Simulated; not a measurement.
# Gd2O3, first-principles data

Gd₂O₃:
```xyz
40
Lattice="-5.4267 5.4267 5.4267 5.4267 -5.4267 5.4267 5.4267 5.4267 -5.4267" Properties=species:S:1:pos:R:3 pbc="T T T"
Gd     2.7133     2.7133     2.7133
Gd    -2.7133     2.7133     2.7133
Gd     2.7133    -2.7133     2.7133
Gd     2.7133     2.7133    -2.7133
Gd     5.4267    -2.7133     5.0854
Gd     0.0000     8.1400     0.3413
Gd     5.4267     2.7133     0.3413
Gd     0.0000     2.7133     5.0854
Gd     5.0854     5.4267    -2.7133
Gd     0.3413     0.0000     8.1400
Gd     0.3413     5.4267     2.7133
Gd     5.0854     0.0000     2.7133
Gd    -2.7133     5.0854     5.4267
Gd     8.1400     0.3413     0.0000
Gd     2.7133     0.3413     5.4267
Gd     2.7133     5.0854     0.0000
O      1.6348     4.1169     4.2404
O      3.7918     1.3098     1.1862
O      3.7918     6.7365    -1.1862
O      1.6348    -1.3098     6.6129
O      1.6348     6.7365     1.1862
O      3.7918    -1.3098     4.2404
O      3.7918     4.1169     6.6129
O      1.6348     1.3098    -1.1862
O      4.2404     1.6348     4.1169
O      1.1862     3.7918     1.3098
O     -1.1862     3.7918     6.7365
O      6.6129     1.6348    -1.3098
O      1.1862     1.6348     6.7365
O      4.2404     3.7918    -1.3098
O      6.6129     3.7918     4.1169
O     -1.1862     1.6348     1.3098
O      4.1169     4.2404     1.6348
O      1.3098     1.1862     3.7918
O      6.7365    -1.1862     3.7918
O     -1.3098     6.6129     1.6348
O      6.7365     1.1862     1.6348
O     -1.3098     4.2404     3.7918
O      4.1169     6.6129     3.7918
O      1.3098    -1.1862     1.6348
```
The run is spin-polarised; directions of the spins, atom by atom: ↑ ↑ ↑ ↑ ↑ ↑ ↑ ↑ ↑ ↑ ↑ ↑ ↑ ↑ ↑ ↑ 0 0 0 0 0 0 0 0 0 0 0 0 0 0 0 0 0 0 0 0 0 0 0 0.

Space group Ia-3 (No. 206), bixbyite; conventional cell a = b = c = 10.8533 Å, α = β = γ = 90.00°.

Method: DFT-PBE with PAW potentials. The cell and atoms are relaxed at this level. Other levels are named where they apply.

**Cell and energy**

* **Volume per atom**: 15.98 Å³
* **Density**: 7.53 g/cm³
* **Formation energy from the elements (no fitted shifts)**: -332 kJ/mol-atom

**Electronic structure**

- Band gap: 2.89 eV (direct)
- Valence-band maximum: at Γ
- Conduction-band minimum: at Γ
- Electron effective mass: 1.3 mₑ (isotropic)
- Hole effective mass, band 1 of 3 at the edge: 6.2 along [100], 5.9 along [110], 3.1 along [111] (mₑ)
- Hole effective mass, band 2 of 3 at the edge: 5.7 along [100], 2.5 along [110], 3.1 along [111] (mₑ)
- Hole effective mass, band 3 of 3 at the edge: 0.67 along [100], 0.80 along [110], 0.85 along [111] (mₑ)

**Magnetism**

- Magnetic order: ferromagnetic
- Net moment: 2.80 μB per atom

**Mechanics**

- Bulk modulus (Birch–Murnaghan fit) = 130 GPa
- Pressure derivative B′ = 4.5

Measured values beside these (the calculation is for a static lattice, so differences also hold thermal and zero-point effects unless the basis says static lattice):

| quantity | measured | PBE | basis and source |
|---|---|---|---|
| ΔH_f (eV/atom) | -3.79 | -3.44 | room temperature; 298 K; as given in Amanda Wang, Ryan Kingsbury, Matthew McDermott et al., Scientific Reports (2021), doi:10.1038/s41598-021-94550-5 |

The PBE relaxation kept the symmetry of its start. Spin order of the final state: ferromagnetic, the only order run, not a proven ground state. Caveat: open 4f shells can settle in a state that is not the lowest. The program gave a warning on the electronic state, which may not be the lowest. No Hubbard U is applied. The references are the lowest solids computed at this level, not always the standard phases (solids in place of the gases). Spin–orbit coupling is left out wherever it is not named.

Potentials: the later of the program's two PAW sets.
